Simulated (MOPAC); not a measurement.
**CH3 (SMILES [CH3]) at PM7**

Wanted: a structure relaxation of CH3. 

Program for the calculation: MOPAC 23.2.5.

9 further runs of the same task are left out: 1 that didn't finish, 8 set aside as unsound or not needed.

### Step 1. The system as given

The species is CH3 (4 atoms), meant as a doublet with charge 0. SMILES: `[CH3]`. All atoms were displaced at random from a relaxed shape. The run starts from this shape.

Bond lengths: C1–H2 1.077 Å, C1–H3 1.093 Å, C1–H4 1.077 Å. Angles: H2–C1–H3 119.7°, H2–C1–H4 121.6°, H3–C1–H4 118.7°.

### Step 2. A geometry optimisation at PM7

The input, input.mop:

```
GNORM=0.02 BONDS DOUBLET CYCLES=300 MULLIK DISP CHARGE=0 PM7 AUX(PRECISION=6) THREADS=1


C      0.014530 +1     0.003504 +1     0.012546 +1
H      0.111877 +1     0.910846 +1     0.585258 +1
H     -0.877454 +1    -0.158133 +1    -0.598776 +1
H      0.784224 +1    -0.749126 +1     0.014088 +1
```

The run is started by

```bash
$ mopac input.mop
```

**Question.** What will come out? Wanted: total energy at the end; dipole moment; HOMO energy; LUMO energy; dispersion energy; heat of formation; ⟨S²⟩.

Computed results:

At PM7:

| quantity | value |
| --- | --- |
| total energy at the end | -5.94884 Eh |
| dipole moment | 0.00 D |
| HOMO energy (over α and β) | -9.97 eV |
| LUMO energy (over α and β) | 0.54 eV |
| dispersion energy | -0.04 kJ/mol |
| heat of formation | 28.0 kcal/mol |
| ⟨S²⟩ | 0.753 |

**Reading.** At the final geometry: Bond lengths: C1–H2 1.057 Å, C1–H3 1.057 Å, C1–H4 1.057 Å. Angles: H2–C1–H3 120.0°, H2–C1–H4 120.0°, H3–C1–H4 120.0°. The optimisation took 11 steps and changed the energy by -0.031 eV. Mulliken charges run from -0.54 on C1 to +0.18 on H2. The measured heat of formation at 298 K is 35.0 kcal/mol (Active Thermochemical Tables); the method is off by -7.0 kcal/mol.

**Sources of the measured values.**

Active Thermochemical Tables quotes, for the gas at 298.15 K: heat of formation 35 kcal/mol.

Timing: the MOPAC run behind this (4 atoms in its input) needed 0.04 s (wall time) on one thread of Arm Neoverse N1. The host was shared, so the time is rough.
